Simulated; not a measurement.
# Tetradymite Sb₂Te₃, bulk modulus

Reference value: 36.1 ± 0.9 GPa (measured, temperature not stated, no zero-point or thermal correction; as tabulated in Sans et al. (2019), arXiv:1907.08317).

```json
[
 {"level (code)": "LDA", "value (GPa)": "43.8", "cell (Å³/atom)": "30.73"},
 {"level (code)": "PBE", "value (GPa)": "13.6", "cell (Å³/atom)": "34.14"},
 {"level (code)": "PBEsol", "value (GPa)": "36.8", "cell (Å³/atom)": "31.48"},
 {"level (code)": "r²SCAN", "value (GPa)": "[?]", "cell (Å³/atom)": "34.07"}
]
```

Problem. Fill in the missing entries.

Solution. 
- r²SCAN, value (GPa): 17.9

Differences against the reference: LDA +21 %, PBE -62 %, PBEsol +1.9 %, r²SCAN -50 %.

The reference's temperature isn't stated, so close values are not ranked against it. Off by more than 20 %, or 28 % on the side where a correction would as a rule narrow the miss (bounds picked here): PBE (-62 %), r²SCAN (-50 %).

The measured value isn't corrected to a static lattice, so vibrations enter the comparison. A static lattice is as a rule stiffer than a warm one, by over a tenth in soft solids.  LDA: LDA has no dispersion term either, though it tends to give short spacings of layers, chains or molecules. LDA, PBEsol: the gap of the solid is closed in this run. PBE, r²SCAN: for a layered or molecular solid the relaxed cell lies over 5 % above the published volume, where the minimum can be shallow. PBE, PBEsol, r²SCAN: the cell comes from a level without a dispersion term, which matters for the spacing of layers, chains or molecules. Each level is taken at its own relaxed cell. Cutoffs differ between the levels. The program's density-functional and Hartree–Fock values are scalar-relativistic unless marked +SOC, with PAW data made under PBE.

Differences are worked out from the printed values.
